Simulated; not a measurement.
**BH₃+ (doublet): one geometry, many settings at distance B1–H2 = 1.770 Å**

Aim: run BH₃+ (doublet) at one geometry under a spread of methods and options, and see what each costs and gives.

Method: the settings change from run to run; program: unnamed code, Gaussian basis.

8 further runs of the same task are left out: 5 that didn't finish, 3 set aside as unsound or not needed.

## 1. What is computed

The geometry derives from a PBE0/def2-TZVP stationary point (not a proven minimum). One bond is set to the value named and the two fragments are kept rigid.

4 atoms, charge 1, spin multiplicity 2.

Atoms are counted from 1 here; the program's logs count them from 0.

Bond lengths: B1–H3 1.174 Å, B1–H4 1.276 Å. Angles: H3–B1–H4 145.8°.

## 2. MRCISD+Q(relaxed)(3,5)/6-31G

in.yaml

```yaml
crystal:
  periodic: [false, false, false]
  atoms:
    - {symbol: B, position_ang: [0.000000, -0.020256, 0.097905]}
    - {symbol: H, position_ang: [0.000000, 0.975561, -1.365395]}
    - {symbol: H, position_ang: [0.000000, -0.020256, 1.272119]}
    - {symbol: H, position_ang: [0.000000, -0.738040, -0.956841]}
basis:
  gaussian: {orbitals: 6-31G, fitting: {mean_field: def2-universal-jkfit}}
total_charge: 1
magnetization: {spin_polarized: false, initial_magnetization: 1}
correlation: {method: fic_mrcisd_q_relaxed, electrons: outside_noble_gas, active_space: {window: {electrons: 3, orbitals: 5}}}
scf: {lower_state_search: full}
```

Launch:

```
$ dft run in.yaml --threads 1 --pin off --events-out ev --progress --plain --max-ram 2393MiB
```

What it wrote, shortened:

```text
Functional definition: HF
  name "HF"
  cite "Fock, Z. Phys. 61, 126 (1930) doi:10.1007/BF01340294"
  parent pbe
[...]
129 factors; integrals over basis functions are off by at most 1.3e-1 eV
[...]
mean field -705.74215997 eV, -25.9355460098 hartree, gradient 2.7e-6 eV, S^2 0.750000; 3 other end points of the search recorded, 0 dependent functions left out
reference -705.74215997 eV, -25.9355460098 hartree; 4, 3 occupied and 11, 12 virtual orbitals, 129 factors
state -706.53311590 eV, -25.9646131040 hartree
contracted CI cycle   1: correlation -0.00000000 eV, -0.0000000000 hartree, residual 6.40e0 eV
contracted CI cycle   2: correlation -0.83643597 eV, -0.0307384549 hartree, residual 1.35e0 eV
contracted CI cycle   3: correlation -0.87771128 eV, -0.0322552946 hartree, residual 5.00e-1 eV
contracted CI cycle   4: correlation -0.88340181 eV, -0.0324644177 hartree, residual 2.37e-1 eV
contracted CI cycle   5: correlation -0.88473727 eV, -0.0325134951 hartree, residual 9.01e-2 eV
contracted CI cycle   6: correlation -0.88492469 eV, -0.0325203825 hartree, residual 3.95e-2 eV
contracted CI cycle   7: correlation -0.88496513 eV, -0.0325218686 hartree, residual 1.69e-2 eV
contracted CI cycle   8: correlation -0.88497171 eV, -0.0325221104 hartree, residual 7.37e-3 eV
contracted CI cycle   9: correlation -0.88497290 eV, -0.0325221544 hartree, residual 3.14e-3 eV
contracted CI cycle  10: correlation -0.88497313 eV, -0.0325221626 hartree, residual 1.39e-3 eV
contracted CI cycle  11: correlation -0.88497317 eV, -0.0325221643 hartree, residual 6.33e-4 eV
state -706.53311590 eV, -25.9646131040 hartree; corrected -707.43877489 eV, -25.9978954580 hartree
Total energy: -707.43877489 eV, -25.9978954580 hartree
```

Wall time 0.45 s (1 thread of AMD EPYC 7R43, shared host).

From the report: 50 determinants; active occupations 1.96, 1.00, 0.03, 0.01, 0.00.

## 3. MP2 on UHF/aug-cc-pVDZ

in.yaml

```yaml
crystal:
  periodic: [false, false, false]
  atoms:
    - {symbol: B, position_ang: [0.000000, -0.020256, 0.097905]}
    - {symbol: H, position_ang: [0.000000, 0.975561, -1.365395]}
    - {symbol: H, position_ang: [0.000000, -0.020256, 1.272119]}
    - {symbol: H, position_ang: [0.000000, -0.738040, -0.956841]}
basis:
  gaussian: {orbitals: aug-cc-pVDZ}
total_charge: 1
magnetization: {spin_polarized: true, initial_magnetization: 1}
correlation: {method: mp2, electrons: outside_noble_gas}
scf: {lower_state_search: off}
```

Same command.

What it wrote, shortened:

```text
Functional definition: HF
  name "HF"
  cite "Fock, Z. Phys. 61, 126 (1930) doi:10.1007/BF01340294"
  parent pbe
[...]
479 factors; integrals over basis functions are off by at most 1.1e-3 eV
[...]
mean field -706.42953374 eV, -25.9608065300 hartree, gradient 1.9e-6 eV, S^2 0.769730; 0 other end points of the search recorded, 0 dependent functions left out
1 core orbitals not correlated: weight in the atoms' cores, before any rotation towards them, 1.000 or more for the frozen orbitals, at most 0.000 for the correlated occupied ones
reference -706.42953374 eV, -25.9608065300 hartree; 3, 2 occupied and 46, 47 virtual orbitals, 479 factors
second order -1.78871810 eV of doubles, -0.00000000 eV of singles
Total energy: -708.21825185 eV, -26.0265407078 hartree
Checks for a lower state left out: stability, starts, cluster_reference, orbital_swaps, neighbouring_geometries, increment
```

It took 0.21 s on 1 thread of AMD EPYC 7R43, shared host.

From the report: ⟨S²⟩ of the determinant 0.770 (pure doublet: 0.75).

## 4. CCSD(T) on UHF/def2-SVPD

in.yaml: that of step 3 with these lines changed.

```diff
@@ -8,6 +8,5 @@
 basis:
-  gaussian: {orbitals: aug-cc-pVDZ}
+  gaussian: {orbitals: def2-SVPD}
 total_charge: 1
 magnetization: {spin_polarized: true, initial_magnetization: 1}
-correlation: {method: mp2, electrons: outside_noble_gas}
-scf: {lower_state_search: off}
+correlation: {method: ccsd_t, electrons: valence}
```

Same command.

What it wrote, shortened:

```text
Functional definition: HF
  name "HF"
  cite "Fock, Z. Phys. 61, 126 (1930) doi:10.1007/BF01340294"
  parent pbe
[...]
438 factors; integrals over basis functions are off by at most 1.3e-3 eV
[...]
mean field -705.78748642 eV, -25.9372117258 hartree, gradient 1.3e-6 eV, S^2 0.769385; 0 other end points of the search recorded, 0 dependent functions left out
1 core orbitals not correlated: weight in the atoms' cores, before any rotation towards them, 1.000 or more for the frozen orbitals, at most 0.000 for the correlated occupied ones
reference -705.78748642 eV, -25.9372117258 hartree; 3, 2 occupied and 40, 41 virtual orbitals, 438 factors
second order -1.80980394 eV of doubles, -0.00000000 eV of singles
cycle   1  -2.19986511 eV  change   -3.9e-1 eV  update   4.8e-2
[...]
cycle  11  -2.40004317 eV  change   -4.8e-6 eV  update   6.2e-6
perturbative correction -0.03840335 eV, -0.0014112970 hartree
Total energy: -708.22593293 eV, -26.0268229823 hartree
```

Run time: 0.6 s. Hardware: 1 thread of AMD EPYC 7R43, shared host.

From the report: ⟨S²⟩ of the determinant 0.769 (pure doublet: 0.75); correlation -2.4384 eV; T1 0.022; largest double amplitude 0.05.

## 5. HF/def2-SVP

in.yaml: that of step 4 with these lines changed.

```diff
@@ -8,5 +8,7 @@
 basis:
-  gaussian: {orbitals: def2-SVPD}
+  gaussian: {orbitals: def2-SVP}
 total_charge: 1
 magnetization: {spin_polarized: true, initial_magnetization: 1}
-correlation: {method: ccsd_t, electrons: valence}
+hamiltonian: {xc: hf}
+accuracy: high
+output: {forces: true, orbitals: {seedname: orbitals}}
```

The command is unchanged.

What it wrote, shortened:

```text
Functional definition: HF
  name "HF"
  cite "Fock, Z. Phys. 61, 126 (1930) doi:10.1007/BF01340294"
  parent pbe
[...]
595 factors; integrals over basis functions are off by at most 2.8e-9 eV
[...]
mean field -705.73254221 eV, -25.9351925635 hartree, gradient 2.3e-8 eV, S^2 0.769143; 0 other end points of the search recorded, 0 dependent functions left out
[...]
reference -705.73254221 eV, -25.9351925635 hartree; 4, 3 occupied and 25, 26 virtual orbitals, 595 factors
Total energy: -705.73254221 eV, -25.9351925635 hartree
Atom 0 at     0.000000    -0.020256     0.097905 Å, force    -0.000000    -1.722884    -2.879619 eV/Å
Atom 1 at     0.000000     0.975561    -1.365395 Å, force    -0.000000    -0.005352     1.149095 eV/Å
Atom 2 at     0.000000    -0.020256     1.272119 Å, force     0.000000     0.835487     0.202152 eV/Å
Atom 3 at     0.000000    -0.738040    -0.956841 Å, force     0.000000     0.892749     1.528371 eV/Å
Dipole moment:    -0.000000     0.133005    -0.139830 e Å
```

Run time: 0.27 s. Hardware: 1 thread of AMD EPYC 7R43, shared host.

From the report: ⟨S²⟩ of the determinant 0.769 (pure doublet: 0.75).

## 6. CASSCF(1,10)/6-31++G**

in.yaml

```yaml
crystal:
  periodic: [false, false, false]
  atoms:
    - {symbol: B, position_ang: [0.000000, -0.020256, 0.097905]}
    - {symbol: H, position_ang: [0.000000, 0.975561, -1.365395]}
    - {symbol: H, position_ang: [0.000000, -0.020256, 1.272119]}
    - {symbol: H, position_ang: [0.000000, -0.738040, -0.956841]}
basis:
  gaussian: {orbitals: "6-31++G**", fitting: {mean_field: def2-universal-jkfit}, point_charges: [{charge: -1.00, position_ang: [4.857, -0.166, -0.663]}]}
total_charge: 1
magnetization: {spin_polarized: false, initial_magnetization: 1}
correlation: {active_space: {window: {electrons: 1, orbitals: 10}, states: [{multiplicity: 2, weights: [1, 0.5, 1, 1]}], root: 3}}
```

Same command.

What it wrote:

```text
Functional definition: HF
  name "HF"
  cite "Fock, Z. Phys. 61, 126 (1930) doi:10.1007/BF01340294"
  parent pbe
  exchange = exact_x
  correlation = 0
129 factors; integrals over basis functions are off by at most 4.1e-1 eV
mean field evaluation 1: about -708.3186 eV, gradient 9.6e0 eV
mean field evaluation 2: about -708.9467 eV, gradient 2.9e0 eV
mean field evaluation 4: about -709.1066 eV, gradient 7.5e-1 eV
mean field -709.13039453 eV, -26.0600613333 hartree, gradient 1.9e-6 eV, S^2 0.750000; 0 other end points of the search recorded, 0 dependent functions left out
reference -709.13039453 eV, -26.0600613333 hartree; 4, 3 occupied and 33, 34 virtual orbitals, 129 factors
state -708.89148446 eV, -26.0512815501 hartree
state -703.81240396 eV, -25.8646287842 hartree
state -702.38547647 eV, -25.8121901663 hartree
state -698.11985771 eV, -25.6554315682 hartree
Total energy: -698.11985771 eV, -25.6554315682 hartree
```

Wall time 0.94 s (1 thread of AMD EPYC 7R43, shared host).

From the report: 10 determinants; active occupations (of the averaged states) 0.29, 0.29, 0.29, 0.14, 0.00, 0.00, 0.00, 0.00, 0.00, 0.00.

## 7. CCSDT(Q)/B on ROHF/STO-3G

in.yaml

```yaml
crystal:
  periodic: [false, false, false]
  atoms:
    - {symbol: B, position_ang: [0.000000, -0.020256, 0.097905]}
    - {symbol: H, position_ang: [0.000000, 0.975561, -1.365395]}
    - {symbol: H, position_ang: [0.000000, -0.020256, 1.272119]}
    - {symbol: H, position_ang: [0.000000, -0.738040, -0.956841]}
basis:
  gaussian: {orbitals: STO-3G}
total_charge: 1
magnetization: {spin_polarized: false, initial_magnetization: 1}
correlation: {method: ccsdt_q_b, electrons: outside_noble_gas}
scf: {omitted_lower_state_checks: [cluster_reference]}
```

Launched as before.

What it wrote, shortened:

```text
Functional definition: HF
  name "HF"
  cite "Fock, Z. Phys. 61, 126 (1930) doi:10.1007/BF01340294"
  parent pbe
[...]
108 factors; integrals over basis functions are off by at most 4.3e-8 eV
[...]
mean field -697.44962072 eV, -25.6308008133 hartree, gradient 2.1e-6 eV, S^2 0.750000; 0 other end points of the search recorded, 0 dependent functions left out
1 core orbitals not correlated: weight in the atoms' cores, before any rotation towards them, 1.000 or more for the frozen orbitals, at most 0.000 for the correlated occupied ones
reference -697.44962072 eV, -25.6308008133 hartree; 3, 2 occupied and 4, 5 virtual orbitals, 108 factors
second order -0.86401645 eV of doubles, -0.03765562 eV of singles
cycle   1  -1.19605455 eV  change   -2.9e-1 eV  update   5.0e-2
[...]
cycle  13  -1.43166165 eV  change    1.6e-7 eV  update   3.1e-7
perturbative correction -0.00051155 eV, -0.0000187993 hartree
Total energy: -698.88179393 eV, -25.6834322079 hartree
Checks for a lower state left out: cluster_reference
```

Wall time 1 s (1 thread of AMD EPYC 7R43, shared host).

From the report: correlation -1.4322 eV; T1 0.037; largest double amplitude 0.07.

## 8. CASCI(7,4)/STO-3G

in.yaml: that of step 7 with these lines changed.

```diff
@@ -8,6 +8,5 @@
 basis:
-  gaussian: {orbitals: STO-3G}
+  gaussian: {orbitals: STO-3G, point_charges: [{charge: 1.00, position_ang: [4.005, -0.792, 0.460]}]}
 total_charge: 1
 magnetization: {spin_polarized: false, initial_magnetization: 1}
-correlation: {method: ccsdt_q_b, electrons: outside_noble_gas}
-scf: {omitted_lower_state_checks: [cluster_reference]}
+correlation: {active_space: {window: {electrons: 7, orbitals: 4}, fixed_orbitals: true}}
```

Launched as before.

What it wrote:

```text
Functional definition: HF
  name "HF"
  cite "Fock, Z. Phys. 61, 126 (1930) doi:10.1007/BF01340294"
  parent pbe
  exchange = exact_x
  correlation = 0
98 factors; integrals over basis functions are off by at most 1.1e-5 eV
mean field evaluation 1: about -693.5022 eV, gradient 8.6e0 eV
mean field evaluation 2: about -693.4970 eV, gradient 8.6e0 eV
mean field evaluation 4: about -694.0282 eV, gradient 8.7e-1 eV
mean field evaluation 8: about -694.0568 eV, gradient 9.6e-5 eV
mean field -694.05680342 eV, -25.5061170770 hartree, gradient 2.0e-6 eV, S^2 0.750000; 0 other end points of the search recorded, 0 dependent functions left out
reference -694.05680342 eV, -25.5061170770 hartree; 4, 3 occupied and 4, 5 virtual orbitals, 98 factors
state -694.05680342 eV, -25.5061170770 hartree
Total energy: -694.05680342 eV, -25.5061170770 hartree
```

Wall time 0.06 s (1 thread of AMD EPYC 7R43, shared host).

From the report: 4 determinants; active occupations 2.00, 2.00, 2.00, 1.00. With so small a space the active step adds no correlation: the energy is the mean field's.

## 9. CCSDT(Q) on UHF/def2-SVP

in.yaml

```yaml
crystal:
  periodic: [false, false, false]
  atoms:
    - {symbol: B, position_ang: [0.000000, -0.020256, 0.097905]}
    - {symbol: H, position_ang: [0.000000, 0.975561, -1.365395]}
    - {symbol: H, position_ang: [0.000000, -0.020256, 1.272119]}
    - {symbol: H, position_ang: [0.000000, -0.738040, -0.956841]}
basis:
  gaussian: {orbitals: def2-SVP}
total_charge: 1
magnetization: {spin_polarized: true, initial_magnetization: 1}
correlation: {method: ccsdt_q, electrons: all}
scf: {lower_state_search: light}
output: {forces: true}
```

Launched as before.

What it wrote, shortened:

```text
Functional definition: HF
  name "HF"
  cite "Fock, Z. Phys. 61, 126 (1930) doi:10.1007/BF01340294"
  parent pbe
[...]
511 factors; integrals over basis functions are off by at most 2.5e-7 eV
[...]
mean field -705.73254221 eV, -25.9351925636 hartree, gradient 3.0e-6 eV, S^2 0.769143; 0 other end points of the search recorded, 0 dependent functions left out
reference -705.73254221 eV, -25.9351925636 hartree; 4, 3 occupied and 25, 26 virtual orbitals, 511 factors
second order -1.79613610 eV of doubles, -0.00000000 eV of singles
cycle   1  -2.17646199 eV  change   -3.8e-1 eV  update   4.9e-2
[...]
cycle  15  -2.41931595 eV  change   -6.5e-7 eV  update   4.0e-7
perturbative correction -0.00062541 eV, -0.0000229832 hartree
[...]
Total energy: -708.15248357 eV, -26.0241237680 hartree
Atom 0 at     0.000000    -0.020256     0.097905 Å, force    -0.000000    -0.888687    -2.961849 eV/Å
Atom 1 at     0.000000     0.975561    -1.365395 Å, force    -0.000000    -0.474532     1.481439 eV/Å
Atom 2 at     0.000000    -0.020256     1.272119 Å, force     0.000000     0.670325     0.470941 eV/Å
Atom 3 at     0.000000    -0.738040    -0.956841 Å, force     0.000000     0.692893     1.009470 eV/Å
Dipole moment:     0.000000     0.121017    -0.169757 e Å
```

It took 23 s on 1 thread of AMD EPYC 7R43, shared host; peak memory 0.44 GiB.

From the report: ⟨S²⟩ of the determinant 0.769 (pure doublet: 0.75); correlation -2.4199 eV; T1 0.019; largest double amplitude 0.06.

## 10. CCSDT(Q)/B/def2-SVP

in.yaml: that of step 9 with these lines changed.

```diff
@@ -10,5 +10,5 @@
 total_charge: 1
-magnetization: {spin_polarized: true, initial_magnetization: 1}
-correlation: {method: ccsdt_q, electrons: all}
-scf: {lower_state_search: light}
+magnetization: {spin_polarized: false, initial_magnetization: 1}
+hamiltonian: {xc: {name: PBE0}}
+correlation: {method: ccsdt_q_b, electrons: outside_noble_gas}
 output: {forces: true}
```

Launched as before.

What it wrote, shortened:

```text
Functional definition: PBE0
  name "PBE0"
  cite "Adamo & Barone, J. Chem. Phys. 110, 6158 (1999) doi:10.1063/1.478522"
  cite "Perdew, Burke & Ernzerhof, Phys. Rev. Lett. 77, 3865 (1996) doi:10.1103/PhysRevLett.77.3865"
  parent pbe
[...]
511 factors; integrals over basis functions are off by at most 2.5e-7 eV
[...]
mean field -709.43123904 eV, -26.0711171649 hartree, gradient 2.2e-6 eV, S^2 0.750000; 0 other end points of the search recorded, 0 dependent functions left out
1 core orbitals not correlated: weight in the atoms' cores, before any rotation towards them, 1.000 or more for the frozen orbitals, at most 0.000 for the correlated occupied ones
reference -705.45112025 eV, -25.9248504973 hartree; 3, 2 occupied and 25, 26 virtual orbitals, 511 factors
second order -1.91315361 eV of doubles, -0.14784219 eV of singles
cycle   1  -2.44190785 eV  change   -3.8e-1 eV  update   4.7e-2
[...]
cycle  14  -2.64593998 eV  change    3.8e-7 eV  update   3.9e-7
perturbative correction -0.00067553 eV, -0.0000248251 hartree
[...]
Total energy: -708.09773575 eV, -26.0221118231 hartree
Atom 0 at     0.000000    -0.020256     0.097905 Å, force    -0.000000    -0.880602    -2.958076 eV/Å
Atom 1 at     0.000000     0.975561    -1.365395 Å, force    -0.000000    -0.468938     1.474927 eV/Å
Atom 2 at     0.000000    -0.020256     1.272119 Å, force     0.000000     0.669880     0.490028 eV/Å
Atom 3 at     0.000000    -0.738040    -0.956841 Å, force    -0.000000     0.679660     0.993121 eV/Å
Dipole moment:     0.000000     0.120836    -0.169144 e Å
```

Wall time 12 s (1 thread of AMD EPYC 7R43, shared host); peak memory 0.29 GiB.

From the report: correlation -2.6466 eV; T1 0.027; largest double amplitude 0.06. The orbitals are Kohn-Sham ones, so correlation energy and T1 don't compare with those on Hartree-Fock orbitals.

## 11. The runs in one table

| level | correlated | functions | energy (eV) | time |
| --- | --- | --- | --- | --- |
| MRCISD+Q(relaxed)(3,5)/6-31G | outside noble gas | 15 | -707.4388 | 0.45 s |
| MP2 on UHF/aug-cc-pVDZ | outside noble gas | 50 | -708.2183 | 0.21 s |
| CCSD(T) on UHF/def2-SVPD | valence | 44 | -708.2259 | 0.6 s |
| HF/def2-SVP |  | 29 | -705.7325 | 0.27 s |
| CASSCF(1,10)/6-31++G** (excited root 3 of an average, beside a point charge) |  | 37 | -698.1199 | 0.94 s |
| CCSDT(Q)/B on ROHF/STO-3G | outside noble gas | 8 | -698.8818 | 1 s |
| CASCI(7,4)/STO-3G (beside a point charge) |  | 8 | -694.0568 | 0.06 s |
| CCSDT(Q) on UHF/def2-SVP | all | 29 | -708.1525 | 23 s |
| CCSDT(Q)/B/def2-SVP (on PBE0 orbitals) | outside noble gas | 29 | -708.0977 | 12 s |

## 12. What came out

| quantity | value |
| --- | --- |
| runs | 9 |
| quickest | CASCI(7,4)/STO-3G (beside a point charge), 0.06 s |
| slowest | CCSDT(Q) on UHF/def2-SVP, 23 s |

In words: Total energies in different bases, with other cores or another treatment of relativity can't be set against each other. CCSDT(Q) on UHF/def2-SVP took 384 times as long as CASCI(7,4)/STO-3G (beside a point charge); the jobs differ in more than the method.
